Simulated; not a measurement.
# BSi (doublet): one geometry, many settings at distance Si1–B2 = 5.220 Å

What do other methods and options give for BSi (doublet) at this geometry, and how long do they take?

The runs use an electronic-structure code, Gaussian basis; the settings change from run to run.

13 further runs of the same task are left out: 3 for a known fault of the program, 9 that didn't finish, 1 set aside as unsound or not needed.

## 1. What is computed

The geometry derives from a PBE0/def2-TZVP stationary point (not a proven minimum). One bond is set to the value named and the two fragments are kept rigid.

2 atoms, charge 0, spin multiplicity 2.

Atoms are counted from 1 here; the program's logs count them from 0.

No contacts short enough for the rule that draws bonds.

Geometry (Å):

```xyz
2
BSi
Si    0.0000    0.0000    0.0000
B     0.0000    0.0000    5.2200
```

## 2. NEVPT2(5,3)/def2-SVPD

in.yaml

```yaml
crystal:
  periodic: [false, false, false]
  atoms:
    - {symbol: Si, position_ang: [0.000000, 0.000000, 0.000000]}
    - {symbol: B, position_ang: [0.000000, 0.000000, 5.220000]}
basis:
  gaussian: {orbitals: def2-SVPD}
magnetization: {spin_polarized: false, initial_magnetization: 1}
correlation: {method: sc_nevpt2, electrons: outside_noble_gas, active_space: {window: {electrons: 5, orbitals: 3}, states: [{multiplicity: 2, weights: [0.5, 0.5, 1]}]}}
```

The run is started by

```bash
dft run in.yaml --threads 1 --pin off --events-out ev --progress --plain --max-ram 2393MiB
```

The log of the run, cut to the lines that bear on the results:

```text
Functional definition: HF
  name "HF"
  cite "Fock, Z. Phys. 61, 126 (1930) doi:10.1007/BF01340294"
  parent pbe
[...]
660 factors; integrals over basis functions are off by at most 1.4e-7 eV
[...]
mean field -8522.31859353 eV, -313.1894316772 hartree, gradient 2.0e-6 eV, S^2 0.750000; 26 other end points of the search recorded, 0 dependent functions left out
reference -8522.31859353 eV, -313.1894316772 hartree; 10, 9 occupied and 34, 35 virtual orbitals, 660 factors
state -8522.14275082 eV, -313.1829695768 hartree
state -8516.48991608 eV, -312.9752317317 hartree
state -8515.80503289 eV, -312.9500627386 hartree
state -8522.14275082 eV, -313.1829695768 hartree; corrected -8524.64561819 eV, -313.2749482561 hartree
state -8516.48991608 eV, -312.9752317317 hartree; corrected -8519.80242355 eV, -313.0969641361 hartree
state -8515.80503289 eV, -312.9500627386 hartree; corrected -8518.31471486 eV, -313.0422918502 hartree
WARN: the results are in doubt because a perturber lies 3.731 eV below the state at -8516.48991608 eV, -312.9752317317 hartree; its orbitals belong in the active space
Total energy: -8520.26936787 eV, -313.1141240231 hartree
In doubt: a perturber lies 3.731 eV below the state at -8516.48991608 eV, -312.9752317317 hartree; its orbitals belong in the active space
```

Run time: 6 s. Hardware: 1 thread of AMD EPYC 7B13, shared host.

From the report: 2 determinants; active occupations (of the averaged states) 1.75, 1.75, 1.50. Mind the lines of doubt at the end of the log.

## 3. CCSD(T)/pcseg-2

in.yaml

```yaml
crystal:
  periodic: [false, false, false]
  atoms:
    - {symbol: Si, position_ang: [0.000000, 0.000000, 0.000000]}
    - {symbol: B, position_ang: [0.000000, 0.000000, 5.220000]}
basis:
  gaussian: {orbitals: pcseg-2}
magnetization: {spin_polarized: false, initial_magnetization: 1}
hamiltonian: {xc: {name: PBE}}
correlation: {method: ccsd_t, electrons: outside_noble_gas}
accuracy: high
```

The command is unchanged.

The log of the run, cut to the lines that bear on the results:

```text
Functional definition: PBE
  name "PBE"
  cite "Perdew, Burke & Ernzerhof, Phys. Rev. Lett. 77, 3865 (1996) doi:10.1103/PhysRevLett.77.3865"
  parent pbe
[...]
731 factors; integrals over basis functions are off by at most 4.6e-9 eV
[...]
mean field -8539.27361354 eV, -313.8125171702 hartree, gradient 9.7e-8 eV, S^2 0.750000; 8 other end points of the search recorded, 0 dependent functions left out
[...]
unrestricted determinant -8527.44855042 eV, -313.3779541158 hartree, S^2 1.7663
6 core orbitals not correlated: weight in the atoms' cores, before any rotation towards them, 1.000 or more for the frozen orbitals, at most 0.000 for the correlated occupied ones
reference -8523.42430293 eV, -313.2300657480 hartree; 4, 3 occupied and 54, 55 virtual orbitals, 731 factors
second order -5.38111406 eV of doubles, -0.38067187 eV of singles
cycle   1  -4.61340769 eV  change    -1.2e0 eV  update   1.5e-1
[...]
cycle 100  -6.64292463 eV  change  -5.8e-11 eV  update  2.3e-10
perturbative correction -0.98540859 eV, -0.0362130976 hartree
WARN: these amplitudes may be one of several solutions (largest doubles amplitude 0.71, level shift 7.30 eV)
Total energy: -8531.05263615 eV, -313.5104018232 hartree
```

Wall time 24 s (1 thread of AMD EPYC 7B13, shared host); peak memory 0.28 GiB.

From the report: correlation -7.6283 eV; T1 0.066; largest double amplitude 0.71. The orbitals are Kohn-Sham ones, so correlation energy and T1 don't compare with those on Hartree-Fock orbitals. The report flags that the cluster equations may have other roots.

## 4. CASCI(1,9)/6-31G

in.yaml

```yaml
crystal:
  periodic: [false, false, false]
  atoms:
    - {symbol: Si, position_ang: [0.000000, 0.000000, 0.000000]}
    - {symbol: B, position_ang: [0.000000, 0.000000, 5.220000]}
basis:
  gaussian: {orbitals: 6-31G}
magnetization: {spin_polarized: false, initial_magnetization: 1}
correlation: {active_space: {window: {electrons: 1, orbitals: 9}, fixed_orbitals: true}}
output: {forces: true}
```

Launched as before.

The log of the run, cut to the lines that bear on the results:

```text
Functional definition: HF
  name "HF"
  cite "Fock, Z. Phys. 61, 126 (1930) doi:10.1007/BF01340294"
  parent pbe
[...]
266 factors; integrals over basis functions are off by at most 3.7e-4 eV
[...]
mean field -8525.03880529 eV, -313.2893976155 hartree, gradient 7.1e-6 eV, S^2 0.750000; 20 other end points of the search recorded, 0 dependent functions left out
reference -8525.03880529 eV, -313.2893976155 hartree; 10, 9 occupied and 12, 13 virtual orbitals, 266 factors
state -8525.03880529 eV, -313.2893976155 hartree
[...]
Total energy: -8525.03880529 eV, -313.2893976155 hartree
Atom 0 at     0.000000     0.000000     0.000000 Å, force    -0.000000    -0.000000     0.032051 eV/Å
Atom 1 at     0.000000     0.000000     5.220000 Å, force     0.000000     0.000000    -0.032051 eV/Å
Dipole moment:    -0.000000     0.000000     0.029094 e Å
```

Run time: 0.6 s. Hardware: 1 thread of AMD EPYC 7B13, shared host.

From the report: 4 determinants; active occupations 1.00, 0.00, 0.00, 0.00, 0.00, 0.00, 0.00, 0.00, 0.00. With so small a space the active step adds no correlation: the energy is the mean field's.

## 5. CCSD(T) on UHF/6-31++G**

in.yaml

```yaml
crystal:
  periodic: [false, false, false]
  atoms:
    - {symbol: Si, position_ang: [0.000000, 0.000000, 0.000000]}
    - {symbol: B, position_ang: [0.000000, 0.000000, 5.220000]}
basis:
  gaussian: {orbitals: "6-31++G**", fitting: {mean_field: def2-universal-jkfit}, point_charges: [{charge: -0.50, position_ang: [4.394, 0.676, 0.098]}]}
magnetization: {spin_polarized: true, initial_magnetization: 1}
correlation: {method: ccsd_t, electrons: outside_noble_gas}
accuracy: high
scf: {omitted_lower_state_checks: [cluster_reference]}
```

Same command.

The log of the run, cut to the lines that bear on the results:

```text
Functional definition: HF
  name "HF"
  cite "Fock, Z. Phys. 61, 126 (1930) doi:10.1007/BF01340294"
  parent pbe
[...]
203 factors; integrals over basis functions are off by at most 8.0e-2 eV
[...]
mean field -8527.02580926 eV, -313.3624186644 hartree, gradient 1.1e-8 eV, S^2 1.761772; 16 other end points of the search recorded, 0 dependent functions left out
6 core orbitals not correlated: weight in the atoms' cores, before any rotation towards them, 1.000 or more for the frozen orbitals, at most 0.000 for the correlated occupied ones
reference -8527.02580926 eV, -313.3624186644 hartree; 4, 3 occupied and 32, 33 virtual orbitals, 203 factors
second order -2.11338921 eV of doubles, -0.00000000 eV of singles
cycle   1  -2.72305557 eV  change   -6.1e-1 eV  update   7.7e-2
[...]
cycle  55  -3.10117699 eV  change   1.5e-10 eV  update  8.1e-10
perturbative correction -0.04637324 eV, -0.0017041852 hartree
Total energy: -8530.17335949 eV, -313.4780890020 hartree
Checks for a lower state left out: cluster_reference
```

Wall time 2.9 s (1 thread of AMD EPYC 7B13, shared host).

From the report: ⟨S²⟩ of the determinant 1.762 (pure doublet: 0.75); correlation -3.1476 eV; T1 0.012; largest double amplitude 0.07. The determinant is far from a pure spin state, so its energy mixes those of several spin states (harmless only where they are near-degenerate, as at dissociation).

## 6. BCCD(T) on ROHF/def2-SVPD

in.yaml

```yaml
crystal:
  periodic: [false, false, false]
  atoms:
    - {symbol: Si, position_ang: [0.000000, 0.000000, 0.000000]}
    - {symbol: B, position_ang: [0.000000, 0.000000, 5.220000]}
basis:
  gaussian: {orbitals: def2-SVPD}
magnetization: {spin_polarized: false, initial_magnetization: 1}
correlation: {method: bccd_t, electrons: outside_noble_gas}
scf: {lower_state_search: full}
```

The command is unchanged.

The log of the run, cut to the lines that bear on the results:

```text
Functional definition: HF
  name "HF"
  cite "Fock, Z. Phys. 61, 126 (1930) doi:10.1007/BF01340294"
  parent pbe
[...]
429 factors; integrals over basis functions are off by at most 7.0e-4 eV
[...]
mean field -8522.31858415 eV, -313.1894313325 hartree, gradient 1.1e-6 eV, S^2 0.750000; 32 other end points of the search recorded, 0 dependent functions left out
[...]
determinant -8522.31858415 eV, -313.1894313325 hartree, with singles and doubles -8526.43127839 eV, -313.3405700583 hartree
determinant -8522.29789392 eV, -313.1886709805 hartree, with singles and doubles -8526.41588257 eV, -313.3400042722 hartree
determinant -8522.27600199 eV, -313.1878664671 hartree, with singles and doubles -8526.39813931 eV, -313.3393522193 hartree
determinant -8522.26777892 eV, -313.1875642747 hartree, with singles and doubles -8526.39244657 eV, -313.3391430151 hartree
[...]
determinant -8519.96155505 eV, -313.1028121108 hartree, with singles and doubles -8526.23000624 eV, -313.3331734430 hartree
determinant -8519.96155505 eV, -313.1028121108 hartree, with singles and doubles -8527.52922629 eV, -313.3809188992 hartree
unrestricted determinant -8524.13986247 eV, -313.2563620761 hartree, S^2 1.7739
6 core orbitals not correlated: weight in the atoms' cores, before any rotation towards them, 1.000 or more for the frozen orbitals, at most 0.000 for the correlated occupied ones
reference -8520.40565960 eV, -313.1191326520 hartree; 4, 3 occupied and 34, 35 virtual orbitals, 429 factors
second order -4.55918067 eV of doubles, -0.07481270 eV of singles
cycle   1  -7.80962396 eV  change   -6.8e-1 eV  update   1.2e-1
[...]
cycle  21  -7.13609145 eV  change    3.5e-6 eV  update   1.2e-6
perturbative correction -0.06651224 eV, -0.0024442797 hartree
WARN: these amplitudes may be one of several solutions (largest doubles amplitude 0.14, level shift 6.42 eV)
Total energy: -8527.60826329 eV, -313.3838234556 hartree
```

Wall time 15 s (1 thread of AMD EPYC 7B13, shared host).

From the report: correlation -7.2026 eV; largest double amplitude 0.14. The report flags that the cluster equations may have other roots.

## 7. CCSDT(Q)/B/cc-pVDZ

in.yaml

```yaml
crystal:
  periodic: [false, false, false]
  atoms:
    - {symbol: Si, position_ang: [0.000000, 0.000000, 0.000000]}
    - {symbol: B, position_ang: [0.000000, 0.000000, 5.220000]}
basis:
  gaussian: {orbitals: cc-pVDZ}
magnetization: {spin_polarized: true, initial_magnetization: 1}
hamiltonian: {xc: {name: B3LYP}}
correlation: {method: ccsdt_q_b, electrons: outside_noble_gas}
```

Same command.

The log of the run, cut to the lines that bear on the results:

```text
Functional definition: B3LYP
  name "B3LYP"
  cite "Stephens, Devlin, Chabalowski & Frisch, J. Phys. Chem. 98, 11623 (1994) doi:10.1021/j100096a001"
  cite "Becke, Phys. Rev. A 38, 3098 (1988) doi:10.1103/PhysRevA.38.3098"
  cite "Lee, Yang & Parr, Phys. Rev. B 37, 785 (1988) doi:10.1103/PhysRevB.37.785"
  cite "Vosko, Wilk & Nusair, Can. J. Phys. 58, 1200 (1980) doi:10.1139/p80-159"
[...]
540 factors; integrals over basis functions are off by at most 1.1e-7 eV
[...]
mean field -8545.74534279 eV, -314.0503488332 hartree, gradient 3.9e-10 eV, S^2 1.755791; 13 other end points of the search recorded, 0 dependent functions left out
6 core orbitals not correlated: weight in the atoms' cores, before any rotation towards them, 1.000 or more for the frozen orbitals, at most 0.000 for the correlated occupied ones
reference -8527.37755431 eV, -313.3753450569 hartree; 4, 3 occupied and 22, 23 virtual orbitals, 540 factors
second order -2.27533471 eV of doubles, -0.06734362 eV of singles
cycle   1  -3.03122128 eV  change   -6.9e-1 eV  update   8.3e-2
[...]
cycle  51  -3.50188740 eV  change   -1.3e-8 eV  update   8.1e-7
perturbative correction -0.00137873 eV, -0.0000506673 hartree
Total energy: -8530.88082044 eV, -313.5040877126 hartree
```

It took 26 s on 1 thread of AMD EPYC 7B13, shared host.

From the report: ⟨S²⟩ of the determinant 1.756 (pure doublet: 0.75); correlation -3.5033 eV; T1 0.016; largest double amplitude 0.13. The determinant is far from a pure spin state, so its energy mixes those of several spin states (harmless only where they are near-degenerate, as at dissociation). The orbitals are Kohn-Sham ones, so correlation energy and T1 don't compare with those on Hartree-Fock orbitals.

## 8. CASSCF(3,7)/def2-SVP

in.yaml

```yaml
crystal:
  periodic: [false, false, false]
  atoms:
    - {symbol: Si, position_ang: [0.000000, 0.000000, 0.000000]}
    - {symbol: B, position_ang: [0.000000, 0.000000, 5.220000]}
basis:
  gaussian: {orbitals: def2-SVP}
magnetization: {spin_polarized: false, initial_magnetization: 1}
correlation: {active_space: {window: {electrons: 3, orbitals: 7}, states: [{multiplicity: 2, weights: [1, 1, 1, 0.5]}, {multiplicity: 4, weights: [1]}]}}
```

Same command.

The log of the run, cut to the lines that bear on the results:

```text
Functional definition: HF
  name "HF"
  cite "Fock, Z. Phys. 61, 126 (1930) doi:10.1007/BF01340294"
  parent pbe
[...]
456 factors; integrals over basis functions are off by at most 9.7e-8 eV
[...]
mean field -8522.28467112 eV, -313.1881850516 hartree, gradient 1.5e-6 eV, S^2 0.750000; 26 other end points of the search recorded, 0 dependent functions left out
reference -8522.28467112 eV, -313.1881850516 hartree; 10, 9 occupied and 22, 23 virtual orbitals, 456 factors
state -8524.00634718 eV, -313.2514554800 hartree
state -8523.99794404 eV, -313.2511466702 hartree
state -8523.90891922 eV, -313.2478750684 hartree
state -8523.89830145 eV, -313.2474848726 hartree
state -8524.00792814 eV, -313.2515135791 hartree
[...]
Total energy: -8523.97117540 eV, -313.2501629409 hartree
```

Run time: 25 s. Hardware: 1 thread of AMD EPYC 7B13, shared host.

From the report: 147 determinants; active occupations (of the averaged states) 0.89, 0.78, 0.55, 0.44, 0.34, 0.00, 0.00.

## 9. BCCD(T) on ROHF/6-31G

in.yaml

```yaml
crystal:
  periodic: [false, false, false]
  atoms:
    - {symbol: Si, position_ang: [0.000000, 0.000000, 0.000000]}
    - {symbol: B, position_ang: [0.000000, 0.000000, 5.220000]}
basis:
  gaussian: {orbitals: 6-31G}
magnetization: {spin_polarized: false, initial_magnetization: 1}
hamiltonian: {pseudopotentials: {relativity: scalar}}
correlation: {method: bccd_t, electrons: valence}
accuracy: high
```

Launched as before.

The log of the run, cut to the lines that bear on the results:

```text
Functional definition: HF
  name "HF"
  cite "Fock, Z. Phys. 61, 126 (1930) doi:10.1007/BF01340294"
  parent pbe
[...]
428 factors; integrals over basis functions are off by at most 2.9e-9 eV
[...]
mean field -8540.05793066 eV, -313.8413402924 hartree, gradient 7.6e-9 eV, S^2 0.750000; 21 other end points of the search recorded, 0 dependent functions left out
[...]
determinant -8540.05793066 eV, -313.8413402924 hartree, with singles and doubles -8542.31370676 eV, -313.9242385353 hartree
determinant -8540.05268205 eV, -313.8411474098 hartree, with singles and doubles -8542.32757620 eV, -313.9247482279 hartree
determinant -8540.03282166 eV, -313.8404175539 hartree, with singles and doubles -8542.27698809 eV, -313.9228891491 hartree
determinant -8540.02565334 eV, -313.8401541228 hartree, with singles and doubles -8542.26922051 eV, -313.9226036957 hartree
[...]
determinant -8537.65400908 eV, -313.7529978039 hartree, with singles and doubles -8542.37182356 eV, -313.9263742882 hartree
determinant -8537.65400908 eV, -313.7529978039 hartree, with singles and doubles -8543.42415046 eV, -313.9650465884 hartree
unrestricted determinant -8541.67408582 eV, -313.9007328994 hartree, S^2 1.7504
6 core orbitals not correlated: weight in the atoms' cores, before any rotation towards them, 1.000 or more for the frozen orbitals, at most 0.000 for the correlated occupied ones
reference -8538.04356761 eV, -313.7673138159 hartree; 4, 3 occupied and 12, 13 virtual orbitals, 428 factors
second order -3.35644890 eV of doubles, -0.00983730 eV of singles
cycle   1  -5.52019917 eV  change   -1.4e-1 eV  update   4.2e-2
[...]
cycle  70  -5.38913471 eV  change  -8.4e-11 eV  update  2.7e-10
perturbative correction -0.01252461 eV, -0.0004602710 hartree
WARN: these amplitudes may be one of several solutions (largest doubles amplitude 0.15, level shift 7.16 eV)
Total energy: -8543.44522693 eV, -313.9658211346 hartree
Relativity: scalar
```

It took 4.8 s on 1 thread of AMD EPYC 7B13, shared host.

From the report: correlation -5.4017 eV; largest double amplitude 0.15. The report flags that the cluster equations may have other roots.

## 10. CISD/pcseg-2

in.yaml

```yaml
crystal:
  periodic: [false, false, false]
  atoms:
    - {symbol: Si, position_ang: [0.000000, 0.000000, 0.000000]}
    - {symbol: B, position_ang: [0.000000, 0.000000, 5.220000]}
basis:
  gaussian: {orbitals: pcseg-2}
magnetization: {spin_polarized: false, initial_magnetization: 1}
correlation: {active_space: {ras: {orbitals: [3, 1, 54], electrons: 7, max_holes: 2, max_particles: 2}, fixed_orbitals: true}}
```

The command is unchanged.

The log of the run, cut to the lines that bear on the results:

```text
Functional definition: HF
  name "HF"
  cite "Fock, Z. Phys. 61, 126 (1930) doi:10.1007/BF01340294"
  parent pbe
[...]
394 factors; integrals over basis functions are off by at most 1.1e-3 eV
[...]
mean field -8525.71091952 eV, -313.3140973580 hartree, gradient 8.7e-10 eV, S^2 0.750000; 25 other end points of the search recorded, 0 dependent functions left out
reference -8525.71091952 eV, -313.3140973580 hartree; 10, 9 occupied and 54, 55 virtual orbitals, 394 factors
state -8529.44665236 eV, -313.4513830077 hartree
Total energy: -8529.44665236 eV, -313.4513830077 hartree
```

It took 4.6 s on 1 thread of AMD EPYC 7B13, shared host.

From the report: 19,586 determinants.

## 11. All runs side by side

 † marks a result that the program doubts.

```csv
level,correlated,functions,energy (eV),time
"NEVPT2(5,3)/def2-SVPD (mean of several states) †",outside noble gas,44,-8520.2694,6 s
CCSD(T)/pcseg-2 (on PBE orbitals) †,outside noble gas,64,-8531.0526,24 s
"CASCI(1,9)/6-31G",,22,-8525.0388,0.6 s
CCSD(T) on UHF/6-31++G** (beside a point charge),outside noble gas,42,-8530.1734,2.9 s
BCCD(T) on ROHF/def2-SVPD †,outside noble gas,44,-8527.6083,15 s
CCSDT(Q)/B/cc-pVDZ (on B3LYP orbitals),outside noble gas,32,-8530.8808,26 s
"CASSCF(3,7)/def2-SVP (mean of several states)",,32,-8523.9712,25 s
BCCD(T) on ROHF/6-31G (relativity set) †,valence,22,-8543.4452,4.8 s
CISD/pcseg-2,outside noble gas,64,-8529.4467,4.6 s
```

## 12. Results

| quantity | value |
| --- | --- |
| runs | 9 |
| quickest | CASCI(1,9)/6-31G, 0.6 s |
| slowest | CCSDT(Q)/B/cc-pVDZ (on B3LYP orbitals), 26 s |

What this shows: Total energies in different bases, with other cores or another treatment of relativity can't be set against each other. CCSDT(Q)/B/cc-pVDZ (on B3LYP orbitals) took 43 times as long as CASCI(1,9)/6-31G; the jobs differ in more than the method.
